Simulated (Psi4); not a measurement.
# C2H4O (acetaldehyde) at PBE/def2-SVPD

Aim: the vertical ionisation energy of C2H4O (acetaldehyde) at PBE/def2-SVPD, from 2 runs. Input form: a Python script.

Program for the calculation: Psi4 1.11.

6 further runs of the same task are left out: 4 that didn't finish, 2 set aside as unsound or not needed. Runs told in other sessions of the task aren't counted.

**Experimental background.**

From NIST CCCBDB, for the gas: dipole moment 2.69 D.

The results are compared with them further down.

**1. The system as given**

The species is C2H4O (7 atoms), meant as a singlet with charge 0. As SMILES, `CC=O`. The coordinates come from a PBE0-D4/def2-TZVP relaxation.

Bond lengths: C1–C2 1.494 Å, C2–O3 1.200 Å, C1–H4 1.095 Å, C1–H5 1.089 Å, C1–H6 1.095 Å, C2–H7 1.113 Å. Angles: C1–C2–O3 124.8°, C1–C2–H7 115.0°, O3–C2–H7 120.2°, C2–C1–H4 109.4°, C2–C1–H5 110.9°, C2–C1–H6 109.4°, H4–C1–H5 110.2°, H4–C1–H6 106.5°, H5–C1–H6 110.2°.

**2. Energy and gradient at PBE/def2-SVPD**

c2h4o.xyz

```xyz
7
C2H4O
C     -0.499870     0.318980    -0.256180
C      0.667960    -0.423170     0.307880
O      1.559240    -0.892950    -0.343730
H     -1.426940    -0.181110     0.041630
H     -0.436060     0.378160    -1.341720
H     -0.535360     1.324010     0.176110
H      0.671030    -0.523920     1.416030
```

run.py

```python
import psi4

psi4.set_memory('2200 MB')
psi4.set_num_threads(1)
psi4.set_output_file('run.log', False)

with open('c2h4o.xyz') as f:
    atoms = ''.join(f.readlines()[2:])
mol = psi4.geometry('0 1\n' + atoms + 'symmetry c1\nno_reorient\nno_com')

psi4.set_options({
    'basis': 'def2-SVPD',
    'puream': True,
    'e_convergence': 1e-09,
    'd_convergence': 1e-08,
    'scf_type': 'pk',
    'dft_radial_points': 99,
    'dft_spherical_points': 590,
})

result, w = psi4.gradient('pbe', return_wfn=True)
print('gradient / Eh bohr^-1')
print(result.np.round(6))
print(f'energy = {w.energy():.10f} Eh')
```

The run is started by

```console
$ python run.py
```

run.log:

```text
[...]
  Running in c1 symmetry.
[...]
  Nuclear repulsion =   69.998184062907569
[...]
  Multiplicity = 1
[...]
  Nalpha       = 12
  Nbeta        = 12
[...]
    Number of basis functions: 95
[...]
   @RKS iter   1:  -153.22315771790821   -1.08430e-01   8.44696e-03 ADIIS/DIIS
[...]
   @RKS iter  11:  -153.54085449972743   -5.98561e-11   6.43217e-09 DIIS
[...]
    Orbital Energies [Eh]
    ---------------------
    Doubly Occupied:
       1A    -18.771148     2A     -9.990538     3A     -9.912424
       4A     -0.962959     5A     -0.686433     6A     -0.521961
       7A     -0.434251     8A     -0.409638     9A     -0.393440
      10A     -0.358287    11A     -0.337706    12A     -0.219270
[...]
  @RKS Final Energy:  -153.54085449972743
   => Energetics <=
    Nuclear Repulsion Energy =             69.9981840629075691
    One-Electron Energy =                -346.3124782053699846
    Two-Electron Energy =                 143.4376745065396506
    DFT Exchange-Correlation Energy =     -20.6642348638046656
    Empirical Dispersion Energy =           0.0000000000000000
    VV10 Nonlocal Energy =                  0.0000000000000000
    Total Energy =                       -153.5408544997274305
[...]
 Multipole Moments:
 ------------------------------------------------------------------------------------
     Multipole            Electronic (a.u.)      Nuclear  (a.u.)        Total (a.u.)
 ------------------------------------------------------------------------------------
 L = 1.  Multiply by 2.5417464519 to convert [e a0] to [Debye]
 Dipole X            :        -23.1041096           22.2139763           -0.8901333
 Dipole Y            :         13.2878188          -12.7964694            0.4913494
 Dipole Z            :          4.4607830           -4.0583569            0.4024261
 Magnitude           :                                                    1.0934845
[...]
  -Total Gradient:
     Atom            X                  Y                   Z
    ------   -----------------  -----------------  -----------------
       1       -0.002527667951     0.001545653617    -0.000485520459
       2        0.016204975593    -0.008973931735    -0.007003857261
       3       -0.022729540957     0.012038170540     0.015974656797
       4        0.008409696933     0.003965912354    -0.002947689369
       5       -0.000470932313    -0.000603117986     0.009867632918
       6        0.000840011335    -0.008821574078    -0.004090371180
       7        0.000274723465     0.000847758781    -0.011310611034
[...]
```

Standard output:

```text
gradient / Eh bohr^-1
[[-0.002528  0.001546 -0.000486]
 [ 0.016205 -0.008974 -0.007004]
 [-0.02273   0.012038  0.015975]
 [ 0.00841   0.003966 -0.002948]
 [-0.000471 -0.000603  0.009868]
 [ 0.00084  -0.008822 -0.00409 ]
 [ 0.000275  0.000848 -0.011311]]
energy = -153.5408544997 Eh
```

It took 31 s on 1 thread of Intel Xeon Platinum 8259CL at 2.50GHz (Skylake/Cascade Lake), shared host; peak memory 0.9 GiB.

**3. The doublet cation: a single-point energy at UPBE/def2-SVPD**

c2h4o.xyz is that of step 2.

run.py

```python
import psi4

psi4.set_memory(2200000000)
psi4.set_num_threads(1)
psi4.set_output_file('c2h4o.out', False)

with open('c2h4o.xyz') as f:
    atoms = ''.join(f.readlines()[2:])
geom = psi4.geometry('1 2\n' + atoms + 'symmetry c1\nno_reorient\nno_com')

options = {'reference': 'uks', 'puream': True, 'e_convergence': 1e-09, 'd_convergence': 1e-08, 'scf_type': 'pk', 'dft_radial_points': 99, 'dft_spherical_points': 590, 'maxiter': 100}
psi4.set_options(options)

E = psi4.energy('pbe/def2-SVPD')
print(f'total energy {E:.8f} hartree = {E * 27.211386:.5f} eV')
```

The run is started by

```console
$ python run.py
```

c2h4o.out:

```text
[...]
  Running in c1 symmetry.
[...]
  Nuclear repulsion =   69.998184062907569
[...]
  Multiplicity = 2
[...]
  Nalpha       = 12
  Nbeta        = 11
[...]
    Number of basis functions: 95
[...]
   @UKS iter   1:  -152.99958596201350    1.15141e-01   6.09723e-03 ADIIS/DIIS
[...]
   @UKS iter  13:  -153.17092519552659   -3.35376e-12   2.50251e-09 DIIS
[...]
   @S^2 Observed:                7.540176629E-01
[...]
    Orbital Energies [Eh]
    ---------------------
    Alpha Occupied:
       1A    -19.173489     2A    -10.314026     3A    -10.183348
       4A     -1.332741     5A     -0.970455     6A     -0.831012
       7A     -0.760452     8A     -0.717005     9A     -0.709721
      10A     -0.621794    11A     -0.618424    12A     -0.585693
    Alpha Virtual:
      13A     -0.378645    14A     -0.190934    15A     -0.165168
      16A     -0.144182    17A     -0.128178    18A     -0.115123
      19A     -0.090531    20A     -0.090389    21A     -0.058796
      22A     -0.052180    23A     -0.038887    24A     -0.032063
      25A     -0.004237    26A      0.028948    27A      0.039069
[...]
  @UKS Final Energy:  -153.17092519552659
   => Energetics <=
    Nuclear Repulsion Energy =             69.9981840629075691
    One-Electron Energy =                -338.9183775231683171
    Two-Electron Energy =                 136.0582133660345789
    DFT Exchange-Correlation Energy =     -20.3089451013004165
    Empirical Dispersion Energy =           0.0000000000000000
    VV10 Nonlocal Energy =                  0.0000000000000000
    Total Energy =                       -153.1709251955265927
  UHF NO Occupations:
  HONO-2 :   10  A 1.9993871
  HONO-1 :   11  A 1.9991035
[...]
 Multipole Moments:
 ------------------------------------------------------------------------------------
     Multipole            Electronic (a.u.)      Nuclear  (a.u.)        Total (a.u.)
 ------------------------------------------------------------------------------------
 L = 1.  Multiply by 2.5417464519 to convert [e a0] to [Debye]
 Dipole X            :        -21.9174750           22.2139763            0.2965013
 Dipole Y            :         12.5767372          -12.7964694           -0.2197322
 Dipole Z            :          4.5521212           -4.0583569            0.4937643
 Magnitude           :                                                    0.6164401
[...]
```

The script printed:

```text
total energy -153.17092520 hartree = -4167.99317 eV
```

Wall time 38 s (1 thread of Intel Xeon Platinum 8259CL at 2.50GHz (Skylake/Cascade Lake), shared host); peak memory 0.9 GiB.

**4. What came out**

Level: PBE/def2-SVPD.

| quantity | value |
| --- | --- |
| singlet C2H4O: total energy | -153.54085 Eh |
| singlet C2H4O: dipole moment | 2.78 D |
| singlet C2H4O: HOMO energy | -5.97 eV |
| singlet C2H4O: LUMO energy | -2.00 eV |
| singlet C2H4O: HOMO–LUMO gap | 3.96 eV |
| singlet C2H4O: largest force on an atom | 1.557 eV/Å |
| doublet cation: total energy | -153.17093 Eh |
| doublet cation: HOMO energy (highest over α and β) | -15.94 eV |
| doublet cation: LUMO energy (lowest over α and β) | -14.16 eV |
| doublet cation: ⟨S²⟩ | 0.754 |
| vertical ionisation energy (to the doublet cation) | 10.066 eV |

**Reading.** The vertical ionisation energy comes to 10.07 eV (971 kJ/mol). The largest force (singlet C2H4O) is 1.56 eV/Å: the shape isn't a stationary point for this species at this level. −ε(HOMO) before ionisation, 5.97 eV, is 4.10 eV below this ionisation energy. At PBE/def2-SVPD: Experiment gives 2.69 D for the dipole moment (NIST CCCBDB), so the computed value is 0.09 D (3 %) too high.
